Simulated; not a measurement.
A calculation on rock-salt MgSe returned lattice constant a 5.424 Å, formation enthalpy -1.302 eV/atom.

For reference: lattice constant a 5.46 Å (measured, room temperature, no zero-point or thermal correction; as tabulated in Lucero et al. (2012), arXiv:1111.4515); formation enthalpy -1.52 eV/atom (measured, 298 K, not corrected to a static lattice; as tabulated in Zhang et al. (2018), doi:10.1038/s41524-018-0065-z).

**Question.** Which level of theory produced these numbers?
A. r²SCAN-D4
B. r²SCAN
C. rVV10
D. PBE-D3(BJ)

**Answer.** D, PBE-D3(BJ)

The others give: r²SCAN-D4 5.451 Å, -1.493 eV/atom; rVV10 5.532 Å, -1.243 eV/atom; r²SCAN 5.472 Å, -1.462 eV/atom. In the runs behind the r²SCAN-D4 formation enthalpy (the compound and its elements), a distance lies near a switch of the dispersion term, which can move a relaxed cell.

Unless a cell is named, each level is at its own relaxed cell (PBE-D3(BJ) 19.95, r²SCAN 20.48, r²SCAN-D4 20.24, rVV10 21.16 Å³/atom).

The program's density-functional and Hartree–Fock values are scalar-relativistic unless marked +SOC, with PAW data made under PBE.
